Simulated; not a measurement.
In plane-wave PAW PBE, LaSe in the rock salt structure (Fm-3m) relaxes to a = 6.106 Å. La has 6 nearest neighbours from 3.05 Å (octahedral); Se has 6 nearest neighbours from 3.05 Å (octahedral). Against the elements it lies at -192 kJ/mol of atoms, with no fitted shifts.

Electronic character: metallic (no gap).

Measured, for comparison: ΔH_f (eV/atom) -2.10 [room temperature; 298 K; as given in Amanda Wang, Ryan Kingsbury, Matthew McDermott et al., Scientific Reports (2021), doi:10.1038/s41598-021-94550-5] against -1.99. The calculation is for a static lattice.

The first step of the workflow began from a Materials Project structure, measured or hypothetical; the Crystallography Open Database files this formula in space group No. 225, but the cells were not matched. Its standing as an ambient phase is unchecked. The PBE relaxation kept the symmetry of its start; its stability against distortions is not shown here. With an odd number of electrons in the cell and no spin polarisation, the count alone makes it a metal. The references are the lowest solids computed at this level, not always the standard phases. Scalar-relativistic: spin–orbit coupling is off unless named, which matters more the heavier the elements.

Potentials: the later of the program's two PAW sets.
